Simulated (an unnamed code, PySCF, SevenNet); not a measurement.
How well does each level of theory give the cohesive energy of zinc-blende AlP?

Reference value: 4.32 eV/atom (measured, static lattice: zero-point vibration energy added, our sources range from 4.20 to 4.32; as tabulated in Mejia-Rodriguez and Trickey (2018), arXiv:1807.09216).

| level (code) | value (eV/atom) | cell (Å³/atom) | error (eV/atom) |
|---|---|---|---|
| SevenNet-0 | 3.82 | 20.84 | -0.50 |
| LDA (unnamed code) | 4.81 | 20.05 | +0.49 |
| PBE (PySCF) | 4.11 ± 0.04 | 20.91 | -0.21 |
| PBEsol-D3(BJ) (unnamed code) | 4.70 | 19.98 | +0.38 |
| HSE06 (unnamed code) | 4.12 | 20.52 | -0.20 |
| MP2 (PySCF) | 4.67 ± 0.2 | 20.14 | +0.35 |
| CCSD (PySCF) | 4.28 ± 0.2 | 20.37 | -0.04 |

Leaving aside SevenNet-0 (doubt noted below), and by central values, without the ± bars: Once the reference is moved by up to 0.12 eV/atom (a margin picked here for doubts on the reference and the settings) and values within 0.03 eV/atom count as equal, the nearest can be CCSD (-0.04 eV/atom), HSE06 (-0.20 eV/atom) or PBE (-0.21 eV/atom). Farthest off by central value: LDA (+0.49 eV/atom). The bar of ± 0.2 on MP2 is wide enough to change its place at either end.

Free atoms are spin-polarised, in the lowest state found; at levels without +SOC their spin–orbit coupling is left out.  A ± on a computed value is a rough bar: the spread of its extrapolation, a floor set from checks against published values, or a statistical error. SevenNet-0: free atoms can lie outside what these potentials were trained on. Each level is taken at its own relaxed cell. Cutoffs and k meshes differ between the levels. The unnamed code's density-functional and Hartree–Fock values are scalar-relativistic unless marked +SOC, with PAW data made under PBE.

Machine-learned potentials (SevenNet-0) are trained on DFT data: a solid inside that data is no test of them.

Differences are worked out from the printed values.

The unnamed code is an electronic-structure program.
